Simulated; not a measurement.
Results of RPBE (plane waves, PAW) for 1T (CdI2-type) SnSe2.

Run with plane-wave cutoff 520 eV, 12×12×6 k mesh (along the axes of the cell as run), Fermi–Dirac smearing 0.01 eV, scalar-relativistic PAW data made under PBE.

Properties against volume:

Shape and atoms are relaxed at each volume.

```tsv
V (Å³/atom)	P (GPa)	direct gap at Γ (eV)	smallest gap on the k mesh (eV)	c (Å)
35.335	0.08	1.407	0.831	8.009
36.071	0.04	1.421	0.836	8.170
36.807	0.00	1.433	0.842	8.330
37.543	-0.02	1.444	0.846	8.492
38.280	-0.04	1.455	0.848	8.656
```

The fundamental gap (0.84 eV at the equilibrium volume, with added k points) lies elsewhere than Γ–Γ.

Measured, for comparison: band gap 0.98 eV (temperature not stated, not corrected to a static lattice, indirect, our sources range from 0.98 to 1.06; as tabulated in Gonzalez and Oleynik (2016), arXiv:1609.04381).

Note: RPBE has no dispersion term and barely binds the layers, so the relaxed cell lies far above the measured volume, with a much too long c and a very shallow minimum. All gaps in the table belong to this expanded crystal, so their closeness to the measured gap is no test of the level at the real layer spacing.

Spin–orbit coupling is not included.
